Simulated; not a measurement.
Question: MgS (rock salt, Fm-3m) is relaxed with the unnamed program at the r²SCAN level (PAW). What lattice parameters of the conventional cell result?

Answer: a = 5.203 Å.

Question: Is it a metal or does it have a gap at this level?

Answer: A gap of 3.46 eV, indirect.

Measured, for comparison: a (Å) 5.188 [static lattice; 0 K; as given in Tamar Goldzak, Xiao Wang, Hong-Zhou Ye et al., The Journal of Chemical Physics (2022), arXiv:2208.04865] against 5.203. The calculation is for a static lattice.

The r²SCAN relaxation kept the symmetry of its start.

Potentials: the later of the program's two PAW sets.
